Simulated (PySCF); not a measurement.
# Cl2: fields and orbitals, part 3 of 4

For Cl2, the scripts below analyse its density (charges, bond critical points, surface potential), compute its lowest excited states, localise its valence orbitals, see where an electron leaves and enters and pull one bond apart with RHF, UHF and CASSCF.

PySCF 2.14.0; Gaussian basis, gas phase. Earlier steps stand in the parts before.

## (8) Removing and adding an electron (PBE0/6-31+g*)

input.py reads:

```python
import numpy as np
from pyscf import gto, scf, dft
from pyscf.scf import atom_ks, atom_hf
from scipy.linalg import block_diag

def solve(mol, dm0=None, hcore=None):
    mf = (dft.UKS if mol.spin else dft.RKS)(mol, xc='pbe0')
    mf.grids.level = 3
    mf = mf.density_fit(auxbasis='def2-universal-jkfit')
    mf.conv_tol, mf.max_cycle = 1e-8, 80
    if hcore is not None:
        mf.get_hcore = lambda *args: hcore
    mf.kernel(dm0)
    if not mf.converged:
        mf = mf.newton().run(mf.mo_coeff, mf.mo_occ, max_cycle=30)
    assert mf.converged, 'SCF not converged'
    return mf

mol = gto.M(atom='''
Cl     1.00843     0.00000     0.00000
Cl    -1.00843     0.00000     0.00000
''', basis='6-31+g*', charge=0, spin=0, verbose=4)
mf = solve(mol)
out = dict(e0=mf.e_tot, dm0=mf.make_rdm1(), c=mf.mo_coeff, occ=mf.mo_occ, eps=mf.mo_energy)
for name, dq, spin in [('cation', 1, 1), ('anion', -1, 1)]:
    ion = mol.copy().set(charge=mol.charge + dq, spin=spin).build()
    mi = solve(ion)
    if spin and dq > 0 and mol.nao < 130:
        c, _, stable, _ = mi.stability(return_status=True)
        if not stable:
            mi = solve(ion, mi.make_rdm1(c, mi.mo_occ))
    print(name, 'vertical energy change / eV', (mi.e_tot - mf.e_tot) * 27.211386)
    out.update({'e_' + name: mi.e_tot, 'dm_' + name: mi.make_rdm1(), 's2_' + name: mi.spin_square()[0], 'eps_' + name: mi.mo_energy, 'occ_' + name: mi.mo_occ})
# spherically averaged free atoms, for the promolecule
atm = atom_ks.get_atm_nrks(mol, xc='pbe0')
pro = block_diag(*[(atm[a[0]][2] * atm[a[0]][3]) @ atm[a[0]][2].T for a in mol._atom])
np.savez('result.npz', pro=pro, **out)
```

Launch:

```sh
$ OMP_NUM_THREADS=1 python input.py
```

Output:

```text
[ENV] PYSCF_TMPDIR <dir>
[ENV] PYSCF_MAX_MEMORY 1650
[INPUT] verbose = 4
[INPUT] num. atoms = 2
[INPUT] num. electrons = 34
[INPUT] charge = 0
[INPUT] spin (= nelec alpha-beta = 2S) = 0
[INPUT] symmetry False subgroup None
[INPUT] Mole.unit = angstrom
[INPUT] Symbol           X                Y                Z      unit          X                Y                Z       unit  Magmom
[INPUT]  1 Cl     1.008430000000   0.000000000000   0.000000000000 AA    1.905656515795   0.000000000000   0.000000000000 Bohr   0.0
[INPUT]  2 Cl    -1.008430000000   0.000000000000   0.000000000000 AA   -1.905656515795   0.000000000000   0.000000000000 Bohr   0.0

nuclear repulsion = 75.8268863262101
number of shells = 20
number of NR pGTOs = 110
number of NR cGTOs = 44
basis = 6-31+g*
ecp = {}

******** <class 'pyscf.df.df_jk.DFRKS'> ********
method = DFRKS
initial guess = minao
damping factor = 0
level_shift factor = 0
DIIS = <class 'pyscf.scf.diis.CDIIS'>
diis_start_cycle = 1
diis_space = 8
diis_damp = 0
SCF conv_tol = 1e-08
SCF conv_tol_grad = None
SCF max_cycles = 80
direct_scf = False
XC library pyscf.dft.libxc version 7.0.0
    S. Lehtola, C. Steigemann, M. J.T. Oliveira, and M. A.L. Marques.,  SoftwareX 7, 1–5 (2018)
XC functionals = pbe0
    C. Adamo and V. Barone.,  J. Chem. Phys. 110, 6158 (1999)
    M. Ernzerhof and G. E. Scuseria.,  J. Chem. Phys. 110, 5029 (1999)
radial grids:
    Treutler-Ahlrichs [JCP 102, 346 (1995); DOI:10.1063/1.469408] (M4) radial grids

becke partition: Becke, JCP 88, 2547 (1988); DOI:10.1063/1.454033
pruning grids: <function nwchem_prune at 0x7ad03cf9f600>
grids dens level: 3
symmetrized grids: False
atomic radii adjust function: <function treutler_atomic_radii_adjust at 0x7ad03cf9fba0>
small_rho_cutoff = 0
Set gradient conv threshold to 0.0001
Initial guess from minao.
tot grids = 37760
******** <class 'pyscf.df.df.DF'> ********
auxbasis = def2-universal-jkfit
init E= -920.14443375234
[... the frontier-level lines of each cycle are left out ...]
cycle= 1 E= -920.009142294737  delta_E= 0.135  |g|= 0.132  |ddm|= 1.61
cycle= 2 E= -920.01158988117  delta_E= -0.00245  |g|= 0.0933  |ddm|= 0.172
cycle= 3 E= -920.013787641181  delta_E= -0.0022  |g|= 0.00967  |ddm|= 0.0864
cycle= 4 E= -920.013812646872  delta_E= -2.5e-05  |g|= 0.00173  |ddm|= 0.0138
cycle= 5 E= -920.013813537718  delta_E= -8.91e-07  |g|= 7.4e-05  |ddm|= 0.00315
cycle= 6 E= -920.013813539802  delta_E= -2.08e-09  |g|= 1.38e-06  |ddm|= 0.000149
Extra cycle  E= -920.013813539804  delta_E= -2.73e-12  |g|= 6.24e-07  |ddm|= 3.93e-06
converged SCF energy = -920.013813539804

******** <class 'pyscf.df.df_jk.DFUKS'> ********
method = DFUKS
initial guess = minao
damping factor = 0
level_shift factor = 0
DIIS = <class 'pyscf.scf.diis.CDIIS'>
diis_start_cycle = 1
diis_space = 8
diis_damp = 0
SCF conv_tol = 1e-08
SCF conv_tol_grad = None
SCF max_cycles = 80
direct_scf = False
number electrons alpha = 17  beta = 16
XC library pyscf.dft.libxc version 7.0.0
    S. Lehtola, C. Steigemann, M. J.T. Oliveira, and M. A.L. Marques.,  SoftwareX 7, 1–5 (2018)
XC functionals = pbe0
    C. Adamo and V. Barone.,  J. Chem. Phys. 110, 6158 (1999)
    M. Ernzerhof and G. E. Scuseria.,  J. Chem. Phys. 110, 5029 (1999)
radial grids:
    Treutler-Ahlrichs [JCP 102, 346 (1995); DOI:10.1063/1.469408] (M4) radial grids

becke partition: Becke, JCP 88, 2547 (1988); DOI:10.1063/1.454033
pruning grids: <function nwchem_prune at 0x7ad03cf9f600>
grids dens level: 3
symmetrized grids: False
atomic radii adjust function: <function treutler_atomic_radii_adjust at 0x7ad03cf9fba0>
small_rho_cutoff = 0
Set gradient conv threshold to 0.0001
tot grids = 37760
******** <class 'pyscf.df.df.DF'> ********
auxbasis = def2-universal-jkfit
init E= -920.14443375234



cycle= 1 E= -919.546185215524  delta_E= 0.598  |g|= 0.241  |ddm|= 1.28
cycle= 2 E= -919.571410907808  delta_E= -0.0252  |g|= 0.16  |ddm|= 0.535
cycle= 3 E= -919.585213169979  delta_E= -0.0138  |g|= 0.0181  |ddm|= 0.208
cycle= 4 E= -919.585387450779  delta_E= -0.000174  |g|= 0.00371  |ddm|= 0.028
cycle= 5 E= -919.585395733779  delta_E= -8.28e-06  |g|= 0.000358  |ddm|= 0.00448
cycle= 6 E= -919.585395867823  delta_E= -1.34e-07  |g|= 4.34e-05  |ddm|= 0.000771
cycle= 7 E= -919.585395870689  delta_E= -2.87e-09  |g|= 8.18e-06  |ddm|= 0.000109
Extra cycle  E= -919.585395870781  delta_E= -9.25e-11  |g|= 2.75e-06  |ddm|= 1.48e-05
converged SCF energy = -919.585395870781  <S^2> = 0.75256847  2S+1 = 2.0025668
uhf_internal: lowest eigs of H = [8.88361776e-07 1.37076713e-01 1.93772280e-01]
<class 'pyscf.df.df_jk.DFUKS'> wavefunction is stable in the internal stability analysis
cation vertical energy change / eV 11.657838561005633

******** <class 'pyscf.df.df_jk.DFUKS'> ********
method = DFUKS
initial guess = minao
damping factor = 0
level_shift factor = 0
DIIS = <class 'pyscf.scf.diis.CDIIS'>
diis_start_cycle = 1
diis_space = 8
diis_damp = 0
SCF conv_tol = 1e-08
SCF conv_tol_grad = None
SCF max_cycles = 80
direct_scf = False
number electrons alpha = 18  beta = 17
XC library pyscf.dft.libxc version 7.0.0
    S. Lehtola, C. Steigemann, M. J.T. Oliveira, and M. A.L. Marques.,  SoftwareX 7, 1–5 (2018)
XC functionals = pbe0
    C. Adamo and V. Barone.,  J. Chem. Phys. 110, 6158 (1999)
    M. Ernzerhof and G. E. Scuseria.,  J. Chem. Phys. 110, 5029 (1999)
radial grids:
    Treutler-Ahlrichs [JCP 102, 346 (1995); DOI:10.1063/1.469408] (M4) radial grids

becke partition: Becke, JCP 88, 2547 (1988); DOI:10.1063/1.454033
pruning grids: <function nwchem_prune at 0x7ad03cf9f600>
grids dens level: 3
symmetrized grids: False
atomic radii adjust function: <function treutler_atomic_radii_adjust at 0x7ad03cf9fba0>
small_rho_cutoff = 0
Set gradient conv threshold to 0.0001
tot grids = 37760
******** <class 'pyscf.df.df.DF'> ********
auxbasis = def2-universal-jkfit
init E= -920.14443375234


cycle= 1 E= -920.017341464603  delta_E= 0.127  |g|= 0.214  |ddm|= 1.67
cycle= 2 E= -920.019599458608  delta_E= -0.00226  |g|= 0.238  |ddm|= 5.13
cycle= 3 E= -920.056921619855  delta_E= -0.0373  |g|= 0.0243  |ddm|= 2.97
cycle= 4 E= -920.057207743861  delta_E= -0.000286  |g|= 0.00462  |ddm|= 0.155
cycle= 5 E= -920.057220450999  delta_E= -1.27e-05  |g|= 0.000332  |ddm|= 0.0139
cycle= 6 E= -920.057220566599  delta_E= -1.16e-07  |g|= 5.42e-05  |ddm|= 0.00109
cycle= 7 E= -920.057220570142  delta_E= -3.54e-09  |g|= 9.96e-06  |ddm|= 0.000638
Extra cycle  E= -920.057220570191  delta_E= -4.87e-11  |g|= 8.29e-06  |ddm|= 0.000131
converged SCF energy = -920.057220570191  <S^2> = 0.75179659  2S+1 = 2.0017958
anion vertical energy change / eV -1.1811654589624412
Spherically averaged atomic KS for {'Cl'}

******** <class 'pyscf.scf.atom_ks.AtomSphAverageRKS'> ********
method = AtomSphAverageRKS
initial guess = vsap
damping factor = 0
level_shift factor = 0
diis_start_cycle = 1
diis_space = 12
SCF conv_tol = 1e-09
SCF conv_tol_grad = None
SCF max_cycles = 50
direct_scf = True
direct_scf_tol = 1e-13
XC library pyscf.dft.libxc version 7.0.0
    S. Lehtola, C. Steigemann, M. J.T. Oliveira, and M. A.L. Marques.,  SoftwareX 7, 1–5 (2018)
XC functionals = pbe0
    C. Adamo and V. Barone.,  J. Chem. Phys. 110, 6158 (1999)
    M. Ernzerhof and G. E. Scuseria.,  J. Chem. Phys. 110, 5029 (1999)
radial grids:
    Treutler-Ahlrichs [JCP 102, 346 (1995); DOI:10.1063/1.469408] (M4) radial grids

becke partition: Becke, JCP 88, 2547 (1988); DOI:10.1063/1.454033
pruning grids: <function nwchem_prune at 0x7ad03cf9f600>
grids dens level: 3
symmetrized grids: False
atomic radii adjust function: <function treutler_atomic_radii_adjust at 0x7ad03cf9fba0>
User specified grid scheme (100, 434)
small_rho_cutoff = 0
Set gradient conv threshold to 3.16228e-05
tot grids = 23744
init E= -384.080681502759
cycle= 1 E= -384.082574238296  delta_E= -0.00189  |g|=    0  |ddm|= 0.135
cycle= 2 E= -384.082797223507  delta_E= -0.000223  |g|=    0  |ddm|= 0.0855
cycle= 3 E= -384.082927768083  delta_E= -0.000131  |g|=    0  |ddm|= 0.0409
cycle= 4 E= -384.082935850974  delta_E= -8.08e-06  |g|=    0  |ddm|= 0.0157
cycle= 5 E= -384.082940643796  delta_E= -4.79e-06  |g|=    0  |ddm|= 0.00782
cycle= 6 E= -384.082940924682  delta_E= -2.81e-07  |g|=    0  |ddm|= 0.00292
cycle= 7 E= -384.082941090948  delta_E= -1.66e-07  |g|=    0  |ddm|= 0.00146
cycle= 8 E= -384.082941100701  delta_E= -9.75e-09  |g|=    0  |ddm|= 0.000544
cycle= 9 E= -384.082941106472  delta_E= -5.77e-09  |g|=    0  |ddm|= 0.000272
cycle= 10 E= -384.082941106811  delta_E= -3.39e-10  |g|=    0  |ddm|= 0.000101
Extra cycle  E= -384.082941106944  delta_E= -1.33e-10  |g|=    0  |ddm|= 6.36e-05
Atomic HF for atom  Cl  converged. SCF energy = -384.082941106944
```

Wall time 16 s (1 thread of Intel Xeon Platinum 8259CL at 2.50GHz (Skylake/Cascade Lake), shared host); peak memory 0.23 GiB.

## (9) Post-processing

Fukui function at fixed geometry.

f⁺ (Hirshfeld-condensed), largest first: Cl1 and Cl2 (0.50 each); the vertical electron affinity is 1.18 eV. Orbital relaxation makes it negative in places (0.13 e in all).

| atom | f⁺ | charge |
| --- | --- | --- |
| Cl1 | +0.50 | 0.00 |
| Cl2 | +0.50 | 0.00 |

(Continued in part 4 of 4.)
